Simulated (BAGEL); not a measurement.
**H2S (hydrogen sulfide) at HF/STO-3G (density fitting with qzvpp-jkfit)**

Aim: the energy change on altering one bond length of H2S (hydrogen sulfide) at HF/STO-3G (density fitting with qzvpp-jkfit), from 2 runs. 

Program for the calculation: BAGEL 1.2.2.

13 further runs of the same task are left out: 13 set aside as unsound or not needed.

**What is known from experiment.**

For the gas, Raman spectroscopy puts the symmetric stretch ν₁ at 2602 cm⁻¹ at room temperature, in a natural fluid inclusion that also holds CH₄, CO₂ and N₂ [3]. Infrared absorption of H₂S diluted in SF₆ has its characteristic peak at 2625 cm⁻¹ [2]. The first is assigned to ν₁ but lies roughly 10 cm⁻¹ below the value of the isolated molecule, as expected for a dense gas mixture. The second is a maximum within the rotational structure, not a band origin, and does not separate the symmetric from the antisymmetric stretch.

In ice at 10 K, H₂S formed from SO₂ and H atoms absorbs at 2559 cm⁻¹ [1]. A small band at 1860 cm⁻¹ in the deuterium experiment is assigned to the D–S stretch of solid D₂S [1]. Both belong to molecules with neighbours, which lower the stretching frequency, so the gas values suit a free-molecule calculation better. Harmonic S–H frequencies should be expected roughly 4% above the measured fundamentals.

Photofragment excitation of jet-cooled H₂S in argon gives a single rovibronic line, 0₀₀–1₁₀ (upper–lower), at 71877.7 cm⁻¹, and a feature dominated by 1₁₀–0₀₀ at 71916.5 cm⁻¹ [4]. The rotationless band origin lies between them. These lines test energy differences between specific levels, not a vertical excitation energy.

Sources

[1] "Chemical pathways of SO2 with hydrogen atoms on interstellar ice analogues" (2024, arXiv:2411.09129)
[2] "Electrochemical and Infrared Absorption Spectroscopy Detection of SF6 Decomposition Products" (2017, doi:10.3390/s17112627)
[3] "Phase transitions in natural C-O-H-N-S fluid inclusions - implications for gas mixtures and the behavior of solid H2S at low temperatures" (2021, doi:10.1038/s41467-021-27269-6)
[4] "Rotational and nuclear-spin level dependent photodissociation dynamics of H2S" (2021, doi:10.1038/s41467-021-24782-6)

This is context; the session makes no direct comparison.

## 1. The system as given

The species is H2S (3 atoms), meant as a singlet with charge 0. SMILES: `S`. The shape is that of a PBE0-D4/def2-TZVP optimisation.

Bond lengths: S1–H2 1.341 Å, S1–H3 1.341 Å. Angles: H2–S1–H3 92.3°.

## 2. A single-point energy at HF/STO-3G (density fitting with qzvpp-jkfit)

Input file hf.json:

```json
{ "bagel": [

{
  "title": "molecule",
  "basis": "sto-3g",
  "df_basis": "qzvpp-jkfit",
  "angstrom": true,
  "geometry": [
    { "atom": "S", "xyz": [    0.495500,   -0.280600,    0.243900 ] },
    { "atom": "H", "xyz": [    0.097900,    0.997700,    0.162400 ] },
    { "atom": "H", "xyz": [   -0.593400,   -0.717100,   -0.406300 ] }
  ]
},
{
  "title": "hf"
},
{
  "title": "print",
  "file": "orbitals.molden",
  "orbitals": true
}

]}
```

Command:

```console
$ BAGEL_NUM_THREADS=1 BAGEL hf.json > hf.out
```

Log:

```text
* using 1 threads per process

  ===============================================================
  ===============================================================

  *** Geometry ***

  { "atom" : "S", "xyz" : [      0.936359,     -0.530257,      0.460904 ] },
  { "atom" : "H", "xyz" : [      0.185004,      1.885380,      0.306892 ] },
  { "atom" : "H", "xyz" : [     -1.121363,     -1.355123,     -0.767796 ] },

  Number of auxiliary basis functions:      164

  Since a DF basis is specified, we compute 2- and 3-index integrals:
    o Being stored without compression. Storage requirement is 0.000 GB

  Number of basis functions:       11
  Number of electrons      :       18

    * METHOD: MOLECULE                             0.03

  *** RHF ***

  === Nuclear Repulsion ===
    12.8990794789

      * DIIS with orbital gradients will be used.

  === RHF iteration (sto-3g) ===
      0       -394.29246876          0.01853299           0.00
      1       -394.31157525          0.00098105           0.00
      2       -394.31160922          0.00019304           0.00
      3       -394.31161170          0.00003548           0.00
      4       -394.31161182          0.00000354           0.00
      5       -394.31161182          0.00000004           0.00
      6       -394.31161182          0.00000000           0.00
    * SCF iteration converged.

    * Permanent dipole moment:
           (    0.318579,    -0.180437,     0.156811) a.u.

    * METHOD: HF                                   0.04

    * METHOD: PRINT                                0.00

  ===============================================================
```

It took 0.32 s on 1 thread of Intel Xeon Platinum 8259CL at 2.50GHz (Skylake/Cascade Lake), shared host.

## 3. The distorted shape, same level

Input file input.json:

```json
{ "bagel" : [

{
  "title" : "molecule",
  "basis" : "sto-3g",
  "df_basis" : "qzvpp-jkfit",
  "angstrom" : true,
  "geometry" : [
    { "atom" : "S", "xyz" : [       0.822132,      -0.149665,       0.438938 ] },
    { "atom" : "H", "xyz" : [       0.424532,       1.128635,       0.357438 ] },
    { "atom" : "H", "xyz" : [      -0.593400,      -0.717100,      -0.406300 ] }
  ]
},

{
  "title" : "hf"
},

{
  "title" : "print",
  "file" : "orbitals.molden",
  "orbitals" : true
}

]}
```

Command:

```console
$ BAGEL_NUM_THREADS=1 BAGEL input.json > input.out
```

Log:

```text
* using 1 threads per process

  ===============================================================
  ===============================================================

  *** Geometry ***

  { "atom" : "S", "xyz" : [      1.553604,     -0.282826,      0.829473 ] },
  { "atom" : "H", "xyz" : [      0.802249,      2.132811,      0.675460 ] },
  { "atom" : "H", "xyz" : [     -1.121363,     -1.355123,     -0.767796 ] },

  Number of auxiliary basis functions:      164

  Since a DF basis is specified, we compute 2- and 3-index integrals:
    o Being stored without compression. Storage requirement is 0.000 GB

  Number of basis functions:       11
  Number of electrons      :       18

    * METHOD: MOLECULE                             0.03

  *** RHF ***

  === Nuclear Repulsion ===
    11.4049361818

      * DIIS with orbital gradients will be used.

  === RHF iteration (sto-3g) ===
      0       -394.21771437          0.02078094           0.00
      1       -394.23963134          0.00296276           0.00
      2       -394.24009814          0.00029637           0.00
      3       -394.24010642          0.00008065           0.00
      4       -394.24010710          0.00000663           0.00
      5       -394.24010710          0.00000101           0.00
      6       -394.24010710          0.00000017           0.00
      7       -394.24010710          0.00000002           0.00
      8       -394.24010710          0.00000000           0.00
    * SCF iteration converged.

    * Permanent dipole moment:
           (    0.217961,    -0.223073,     0.096481) a.u.

    * METHOD: HF                                   0.04

    * METHOD: PRINT                                0.00

  ===============================================================
```

It took 0.32 s on 1 thread of Intel Xeon Platinum 8259CL at 2.50GHz (Skylake/Cascade Lake), shared host.

## 4. Outcome

Level: HF/STO-3G (density fitting with qzvpp-jkfit).

```
                                                         quantity          value
                                        first shape: total energy  -394.31161 Eh
                                       first shape: dipole moment         1.01 D
                                         first shape: HOMO energy       -7.55 eV
                                         first shape: LUMO energy       12.67 eV
                                       first shape: HOMO–LUMO gap       20.22 eV
                                    distorted shape: total energy  -394.24011 Eh
                                   distorted shape: dipole moment         0.83 D
                                     distorted shape: HOMO energy       -7.47 eV
                                     distorted shape: LUMO energy        7.72 eV
                                   distorted shape: HOMO–LUMO gap       15.19 eV
energy change with the S1–H3 bond stretched from 1.341 to 1.744 Å       1.946 eV
```

What this shows: With the S1–H3 bond stretched from 1.341 to 1.744 Å the energy rises by 1.95 eV (188 kJ/mol). The first shape isn't relaxed at this level, so the change isn't measured from a minimum. The minimal basis adds a large error of its own.
